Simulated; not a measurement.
# H₂Cl+ (singlet): correlated methods under varied settings at distance Cl1–H2 = 1.310 Å

Aim: run H₂Cl+ (singlet) at one geometry under a spread of methods and options, and see what each costs and gives.

Method: the settings change from run to run; program: unnamed code, Gaussian basis.

14 further runs of the same task are left out: 9 that didn't finish, 5 set aside as unsound or not needed. Runs told in other sessions of the task aren't counted.

## 1. The geometry

The geometry derives from a PBE0/def2-TZVP stationary point (not a proven minimum). One bond is set to the value named and the two fragments are kept rigid.

3 atoms, charge 1, spin multiplicity 1.

Atoms are counted from 1 here; the program's logs count them from 0.

Bond lengths: Cl1–H2 1.310 Å, Cl1–H3 1.310 Å. Angles: H2–Cl1–H3 94.6°.

## 2. MRCISD+Q(relaxed)(2,2)/6-31G

in.yaml reads:

```yaml
crystal:
  periodic: [false, false, false]
  atoms:
    - {symbol: Cl, position_ang: [0.000000, -0.047824, 0.000000]}
    - {symbol: H, position_ang: [0.000000, 0.841077, -0.962656]}
    - {symbol: H, position_ang: [0.000000, 0.841077, 0.962656]}
basis:
  gaussian: {orbitals: 6-31G}
total_charge: 1
correlation: {method: fic_mrcisd_q_relaxed, electrons: outside_noble_gas, active_space: {window: {electrons: 2, orbitals: 2}, states: [{multiplicity: 1, weights: [1, 1, 1]}]}}
```

On the command line:

```sh
> dft run in.yaml --threads 1 --pin off --events-out ev --progress --plain --max-ram 2393MiB
```

Standard output:

```text
Functional definition: HF
  name "HF"
  cite "Fock, Z. Phys. 61, 126 (1930) doi:10.1007/BF01340294"
  parent pbe
  exchange = exact_x
  correlation = 0
326 factors; integrals over basis functions are off by at most 6.4e-8 eV
mean field evaluation 1: about -12522.0950 eV, gradient 1.8e1 eV
mean field evaluation 2: about -12522.0962 eV, gradient 1.8e1 eV
mean field evaluation 4: about -12523.2116 eV, gradient 6.0e-1 eV
mean field evaluation 8: about -12523.2137 eV, gradient 7.0e-7 eV
mean field -12523.21369665 eV, -460.2196148129 hartree, gradient 5.7e-7 eV, S^2 0.000000; 0 other end points of the search recorded, 0 dependent functions left out
[... 1 line left out ...]
state -12522.84341770 eV, -460.2060073125 hartree
state -12513.74615036 eV, -459.8716889039 hartree
state -12499.61594495 eV, -459.3524134328 hartree
contracted CI cycle   1: correlation 0.00000000 eV, 0.0000000000 hartree, residual 1.05e1 eV
contracted CI cycle   2: correlation -2.06633748 eV, -0.0759365016 hartree, residual 2.03e0 eV
contracted CI cycle   3: correlation -2.16272871 eV, -0.0794788142 hartree, residual 4.47e-1 eV
contracted CI cycle   4: correlation -2.16678505 eV, -0.0796278818 hartree, residual 9.15e-2 eV
contracted CI cycle   5: correlation -2.16699897 eV, -0.0796357432 hartree, residual 2.14e-2 eV
contracted CI cycle   6: correlation -2.16700893 eV, -0.0796361093 hartree, residual 4.89e-3 eV
contracted CI cycle   7: correlation -2.16700946 eV, -0.0796361287 hartree, residual 1.13e-3 eV
contracted CI cycle   8: correlation -2.16700948 eV, -0.0796361296 hartree, residual 3.52e-4 eV
state -12522.84341770 eV, -460.2060073125 hartree; corrected -12525.12278267 eV, -460.2897724298 hartree
contracted CI cycle   1: correlation 0.00000000 eV, 0.0000000000 hartree, residual 9.57e0 eV
contracted CI cycle   2: correlation -1.85910939 eV, -0.0683210099 hartree, residual 1.85e0 eV
contracted CI cycle   3: correlation -1.94755511 eV, -0.0715713301 hartree, residual 3.99e-1 eV
contracted CI cycle   4: correlation -1.95141038 eV, -0.0717130086 hartree, residual 8.12e-2 eV
contracted CI cycle   5: correlation -1.95157725 eV, -0.0717191410 hartree, residual 2.42e-2 eV
contracted CI cycle   6: correlation -1.95159048 eV, -0.0717196273 hartree, residual 6.03e-3 eV
contracted CI cycle   7: correlation -1.95159143 eV, -0.0717196622 hartree, residual 1.91e-3 eV
contracted CI cycle   8: correlation -1.95159151 eV, -0.0717196653 hartree, residual 4.24e-4 eV
state -12513.74615036 eV, -459.8716889039 hartree; corrected -12515.81220906 eV, -459.9476151606 hartree
contracted CI cycle   1: correlation 0.00000000 eV, 0.0000000000 hartree, residual 1.07e1 eV
contracted CI cycle   2: correlation -2.96438177 eV, -0.1089390207 hartree, residual 4.80e0 eV
contracted CI cycle   3: correlation -0.60674593 eV, -0.0222975017 hartree, residual 9.44e0 eV
contracted CI cycle   4: correlation -3.99495011 eV, -0.1468117087 hartree, residual 5.28e0 eV
contracted CI cycle   5: correlation -1.98647999 eV, -0.0730017930 hartree, residual 5.59e0 eV
contracted CI cycle   6: correlation -4.05032051 eV, -0.1488465333 hartree, residual 5.45e0 eV
contracted CI cycle   7: correlation -2.72523470 eV, -0.1001505281 hartree, residual 6.29e0 eV
contracted CI cycle   8: correlation -3.91739696 eV, -0.1439616831 hartree, residual 3.06e0 eV
contracted CI cycle   9: correlation -4.22744505 eV, -0.1553557399 hartree, residual 1.39e0 eV
contracted CI cycle  10: correlation -3.57544044 eV, -0.1313950128 hartree, residual 1.08e1 eV
contracted CI cycle  11: correlation -4.25832100 eV, -0.1564904103 hartree, residual 9.40e-1 eV
contracted CI cycle  12: correlation 6.34908438 eV, 0.2333245475 hartree, residual 1.55e1 eV
contracted CI cycle  13: correlation -4.25969933 eV, -0.1565410632 hartree, residual 9.97e-1 eV
contracted CI cycle  14: correlation -4.25716316 eV, -0.1564478605 hartree, residual 1.19e0 eV
contracted CI cycle  15: correlation -4.26075031 eV, -0.1565796859 hartree, residual 7.50e-1 eV
[... 230 lines left out ...]
contracted CI cycle   1: correlation 0.00000000 eV, 0.0000000000 hartree, residual 1.09e1 eV
contracted CI cycle   2: correlation -3.03810175 eV, -0.1116481801 hartree, residual 4.39e0 eV
contracted CI cycle   3: correlation -4.85995845 eV, -0.1786001788 hartree, residual 6.59e0 eV
contracted CI cycle   4: correlation -3.38600428 eV, -0.1244333622 hartree, residual 4.29e0 eV
contracted CI cycle   5: correlation -4.41952743 eV, -0.1624146375 hartree, residual 2.90e0 eV
contracted CI cycle   6: correlation -4.70081020 eV, -0.1727515884 hartree, residual 1.65e0 eV
contracted CI cycle   7: correlation -4.89805982 eV, -0.1800003784 hartree, residual 2.28e0 eV
contracted CI cycle   8: correlation -4.69113235 eV, -0.1723959340 hartree, residual 1.62e0 eV
contracted CI cycle   9: correlation -4.69106799 eV, -0.1723935690 hartree, residual 1.56e0 eV
contracted CI cycle  10: correlation -4.58788399 eV, -0.1686016269 hartree, residual 3.50e0 eV
contracted CI cycle  11: correlation -4.70117696 eV, -0.1727650666 hartree, residual 7.24e-1 eV
contracted CI cycle  12: correlation -4.72056954 eV, -0.1734777309 hartree, residual 4.52e-1 eV
contracted CI cycle  13: correlation -4.72943559 eV, -0.1738035522 hartree, residual 3.45e-1 eV
contracted CI cycle  14: correlation -4.72055027 eV, -0.1734770227 hartree, residual 4.57e-1 eV
contracted CI cycle  15: correlation -4.72590000 eV, -0.1736736218 hartree, residual 2.13e-1 eV
contracted CI cycle  16: correlation -4.72137729 eV, -0.1735074152 hartree, residual 6.59e-1 eV
contracted CI cycle  17: correlation -4.72558724 eV, -0.1736621278 hartree, residual 9.12e-2 eV
contracted CI cycle  18: correlation -4.72586323 eV, -0.1736722705 hartree, residual 4.45e-2 eV
contracted CI cycle  19: correlation -4.72586224 eV, -0.1736722339 hartree, residual 5.26e-2 eV
contracted CI cycle  20: correlation -4.72604543 eV, -0.1736789660 hartree, residual 1.02e-1 eV
contracted CI cycle  21: correlation -4.72594933 eV, -0.1736754345 hartree, residual 5.30e-2 eV
contracted CI cycle  22: correlation -4.72590551 eV, -0.1736738243 hartree, residual 2.19e-2 eV
contracted CI cycle  23: correlation -4.72592167 eV, -0.1736744182 hartree, residual 1.26e-2 eV
contracted CI cycle  24: correlation -4.72585442 eV, -0.1736719467 hartree, residual 1.09e-1 eV
contracted CI cycle  25: correlation -4.72591772 eV, -0.1736742730 hartree, residual 8.36e-3 eV
contracted CI cycle  26: correlation -4.72592111 eV, -0.1736743975 hartree, residual 7.45e-3 eV
contracted CI cycle  27: correlation -4.72592111 eV, -0.1736743975 hartree, residual 7.38e-3 eV
contracted CI cycle  28: correlation -4.72591982 eV, -0.1736743501 hartree, residual 7.28e-3 eV
contracted CI cycle  29: correlation -4.72592116 eV, -0.1736743991 hartree, residual 1.65e-2 eV
contracted CI cycle  30: correlation -4.72592121 eV, -0.1736744013 hartree, residual 1.32e-2 eV
contracted CI cycle  31: correlation -4.72592099 eV, -0.1736743929 hartree, residual 1.69e-3 eV
contracted CI cycle  32: correlation -4.72592224 eV, -0.1736744389 hartree, residual 3.45e-2 eV
contracted CI cycle  33: correlation -4.72592133 eV, -0.1736744056 hartree, residual 1.09e-2 eV
contracted CI cycle  34: correlation -4.72592101 eV, -0.1736743937 hartree, residual 6.40e-4 eV
contracted CI cycle  35: correlation -4.72592114 eV, -0.1736743985 hartree, residual 4.52e-3 eV
contracted CI cycle  36: correlation -4.72592100 eV, -0.1736743935 hartree, residual 4.96e-4 eV
contracted CI cycle  37: correlation -4.72592101 eV, -0.1736743937 hartree, residual 1.73e-4 eV
contracted CI cycle  38: correlation -4.72592101 eV, -0.1736743939 hartree, residual 5.81e-4 eV
contracted CI cycle  39: correlation -4.72592101 eV, -0.1736743938 hartree, residual 2.03e-4 eV
contracted CI cycle  40: correlation -4.72592101 eV, -0.1736743938 hartree, residual 1.21e-4 eV
contracted CI cycle  41: correlation -4.72592101 eV, -0.1736743938 hartree, residual 8.30e-5 eV
contracted CI cycle  42: correlation -4.72592101 eV, -0.1736743938 hartree, residual 2.00e-5 eV
contracted CI cycle  43: correlation -4.72592101 eV, -0.1736743937 hartree, residual 1.37e-3 eV
contracted CI cycle  44: correlation -4.72592101 eV, -0.1736743938 hartree, residual 2.84e-5 eV
state -12499.08583877 eV, -459.3329323902 hartree; corrected -12507.92884719 eV, -459.6579069557 hartree
state -12522.71458827 eV, -460.2012729181 hartree; corrected -12525.13677974 eV, -460.2902868130 hartree
state -12513.31066646 eV, -459.8556851657 hartree; corrected -12515.45999432 eV, -459.9346715080 hartree
state -12499.08583877 eV, -459.3329323902 hartree; corrected -12507.92884719 eV, -459.6579069557 hartree
WARN: the results are in doubt because another end's mean lies 0.365 eV lower, and its corrected mean 0.138 eV higher
Total energy: -12516.17520709 eV, -459.9609550922 hartree
In doubt: another end's mean lies 0.365 eV lower, and its corrected mean 0.138 eV higher
```

Run time: 1.4 s. Hardware: 1 thread of INTEL XEON PLATINUM 8581C at 2.10GHz, shared host.

From the report: 2 determinants; active occupations (of the averaged states) 1.00, 1.00. Mind the lines of doubt at the end of the log.

## 3. CASSCF(6,6)/def2-SVPD

in.yaml reads:

```yaml
crystal:
  periodic: [false, false, false]
  atoms:
    - {symbol: Cl, position_ang: [0.000000, -0.047824, 0.000000]}
    - {symbol: H, position_ang: [0.000000, 0.841077, -0.962656]}
    - {symbol: H, position_ang: [0.000000, 0.841077, 0.962656]}
basis:
  gaussian: {orbitals: def2-SVPD}
total_charge: 1
correlation: {active_space: {window: {electrons: 6, orbitals: 6}, states: [{multiplicity: 1, weights: [0.5, 1]}, {multiplicity: 3, weights: [1]}], root: 1}}
```

Launched as before.

Standard output:

```text
Functional definition: HF
  name "HF"
  cite "Fock, Z. Phys. 61, 126 (1930) doi:10.1007/BF01340294"
  parent pbe
  exchange = exact_x
  correlation = 0
668 factors; integrals over basis functions are off by at most 2.3e-7 eV
mean field evaluation 1: about -12520.5866 eV, gradient 1.9e1 eV
mean field evaluation 2: about -12520.5873 eV, gradient 1.9e1 eV
mean field evaluation 4: about -12521.6136 eV, gradient 1.3e0 eV
mean field evaluation 8: about -12521.6252 eV, gradient 4.0e-4 eV
mean field -12521.62516655 eV, -460.1612374084 hartree, gradient 2.4e-6 eV, S^2 0.000000; 0 other end points of the search recorded, 0 dependent functions left out
reference -12521.62516655 eV, -460.1612374084 hartree; 9, 9 occupied and 34, 34 virtual orbitals, 668 factors
state -12522.42257301 eV, -460.1905415554 hartree
state -12514.00455565 eV, -459.8811851230 hartree
state -12514.38748690 eV, -459.8952575872 hartree
Total energy: -12514.00455565 eV, -459.8811851230 hartree
```

Run time: 1 s. Hardware: 1 thread of INTEL XEON PLATINUM 8581C at 2.10GHz, shared host.

From the report: 400 determinants; active occupations (of the averaged states) 1.98, 1.98, 1.20, 0.80, 0.03, 0.01.

## 4. MRCISD+Q(relaxed)(12,6)/def2-mTZVP

in.yaml reads:

```yaml
crystal:
  periodic: [false, false, false]
  atoms:
    - {symbol: Cl, position_ang: [0.000000, -0.047824, 0.000000]}
    - {symbol: H, position_ang: [0.000000, 0.841077, -0.962656]}
    - {symbol: H, position_ang: [0.000000, 0.841077, 0.962656]}
basis:
  gaussian: {orbitals: def2-mTZVP}
total_charge: 1
correlation: {method: fic_mrcisd_q_relaxed, electrons: all, active_space: {window: {electrons: 12, orbitals: 6}}}
```

Same command.

Standard output, shortened:

```text
Functional definition: HF
  name "HF"
  cite "Fock, Z. Phys. 61, 126 (1930) doi:10.1007/BF01340294"
  parent pbe
[...]
259 factors; integrals over basis functions are off by at most 7.0e-4 eV
[...]
mean field -12525.35067798 eV, -460.2981474281 hartree, gradient 5.5e-6 eV, S^2 0.000000; 0 other end points of the search recorded, 0 dependent functions left out
reference -12525.35067798 eV, -460.2981474281 hartree; 9, 9 occupied and 19, 19 virtual orbitals, 259 factors
state -12525.35067798 eV, -460.2981474281 hartree
contracted CI cycle   1: correlation 0.00000000 eV, 0.0000000000 hartree, residual 2.99e1 eV
contracted CI cycle   2: correlation -4.78537865 eV, -0.1758594216 hartree, residual 5.31e0 eV
contracted CI cycle   3: correlation -4.92530965 eV, -0.1810017913 hartree, residual 1.39e0 eV
contracted CI cycle   4: correlation -4.93602774 eV, -0.1813956736 hartree, residual 2.68e-1 eV
contracted CI cycle   5: correlation -4.93653571 eV, -0.1814143412 hartree, residual 6.89e-2 eV
contracted CI cycle   6: correlation -4.93656527 eV, -0.1814154276 hartree, residual 1.52e-2 eV
contracted CI cycle   7: correlation -4.93656707 eV, -0.1814154939 hartree, residual 4.10e-3 eV
contracted CI cycle   8: correlation -4.93656721 eV, -0.1814154988 hartree, residual 1.22e-3 eV
state -12525.35067798 eV, -460.2981474281 hartree; corrected -12530.60467385 eV, -460.4912282150 hartree
WARN: 6 active orbitals are nearly empty or full. The corrections depend on them more than the energy does, and are more stable in an active space without them
Total energy: -12530.60467385 eV, -460.4912282150 hartree
```

Wall time 1.2 s (1 thread of INTEL XEON PLATINUM 8581C at 2.10GHz, shared host).

From the report: 1 determinant; active occupations 2.00, 2.00, 2.00, 2.00, 2.00, 2.00. The report marks this result as in doubt.

## 5. MRCISD+Q(relaxed)(2,6)/def2-mTZVP

in.yaml: that of step 4 with these lines changed.

```diff
@@ -9,2 +9,2 @@
 total_charge: 1
-correlation: {method: fic_mrcisd_q_relaxed, electrons: all, active_space: {window: {electrons: 12, orbitals: 6}}}
+correlation: {method: fic_mrcisd_q_relaxed, electrons: outside_noble_gas, active_space: {window: {electrons: 2, orbitals: 6}, states: [{multiplicity: 1, weights: [1, 1]}], root: 0}}
```

The command is unchanged.

Standard output, shortened:

```text
Functional definition: HF
  name "HF"
  cite "Fock, Z. Phys. 61, 126 (1930) doi:10.1007/BF01340294"
  parent pbe
[...]
422 factors; integrals over basis functions are off by at most 2.2e-7 eV
[...]
mean field -12525.35069497 eV, -460.2981480525 hartree, gradient 5.5e-6 eV, S^2 0.000000; 0 other end points of the search recorded, 0 dependent functions left out
reference -12525.35069497 eV, -460.2981480525 hartree; 9, 9 occupied and 19, 19 virtual orbitals, 422 factors
state -12525.82939034 eV, -460.3157397828 hartree
state -12516.54748120 eV, -459.9746359136 hartree
contracted CI cycle   1: correlation 0.00000000 eV, 0.0000000000 hartree, residual 1.74e1 eV
contracted CI cycle   2: correlation -3.65537202 eV, -0.1343324440 hartree, residual 3.59e0 eV
contracted CI cycle   3: correlation -3.83410135 eV, -0.1409006256 hartree, residual 1.18e0 eV
[...]
contracted CI cycle   3: correlation -4.19725530 eV, -0.1542462873 hartree, residual 9.43e-1 eV
contracted CI cycle   4: correlation -4.21118871 eV, -0.1547583307 hartree, residual 2.61e-1 eV
contracted CI cycle   5: correlation -4.21220397 eV, -0.1547956408 hartree, residual 7.68e-2 eV
contracted CI cycle   6: correlation -4.21228978 eV, -0.1547987943 hartree, residual 2.17e-2 eV
contracted CI cycle   7: correlation -4.21229673 eV, -0.1547990496 hartree, residual 6.10e-3 eV
contracted CI cycle   8: correlation -4.21229733 eV, -0.1547990717 hartree, residual 1.90e-3 eV
contracted CI cycle   9: correlation -4.21229738 eV, -0.1547990736 hartree, residual 5.33e-4 eV
state -12516.58717132 eV, -459.9760944985 hartree; corrected -12521.11867819 eV, -460.1426243043 hartree
state -12525.82939034 eV, -460.3157397828 hartree; corrected -12529.91812748 eV, -460.4659981013 hartree
state -12516.54748120 eV, -459.9746359136 hartree; corrected -12521.11916220 eV, -460.1426420913 hartree
[...]
Total energy: -12529.91812748 eV, -460.4659981013 hartree
```

Wall time 3 s (1 thread of INTEL XEON PLATINUM 8581C at 2.10GHz, shared host).

From the report: 12 determinants; active occupations (of the averaged states) 1.49, 0.50, 0.01, 0.00, 0.00, 0.00.

## 6. The runs in one table

 † marks a result that the program doubts.

| level | correlated | functions | energy (eV) | time |
| --- | --- | --- | --- | --- |
| MRCISD+Q(relaxed)(2,2)/6-31G (mean of several states) † | outside noble gas | 17 | -12516.1752 | 1.4 s |
| CASSCF(6,6)/def2-SVPD (excited root 1 of an average) |  | 43 | -12514.0046 | 1 s |
| MRCISD+Q(relaxed)(12,6)/def2-mTZVP † | all | 28 | -12530.6047 | 1.2 s |
| MRCISD+Q(relaxed)(2,6)/def2-mTZVP (lowest root of an average) | outside noble gas | 28 | -12529.9181 | 3 s |

## 7. Outcome

| quantity | value |
| --- | --- |
| runs | 4 |
| quickest | CASSCF(6,6)/def2-SVPD (excited root 1 of an average), 1 s |
| slowest | MRCISD+Q(relaxed)(2,6)/def2-mTZVP (lowest root of an average), 3 s |

What this shows: Total energies in different bases, with other cores or another treatment of relativity can't be set against each other. MRCISD+Q(relaxed)(2,6)/def2-mTZVP (lowest root of an average) took 3 times as long as CASSCF(6,6)/def2-SVPD (excited root 1 of an average); the jobs differ in more than the method.

Hardware for the timed runs behind this: one thread of Intel Xeon Platinum 8581C. The machines were shared with other jobs. The program was a development build.
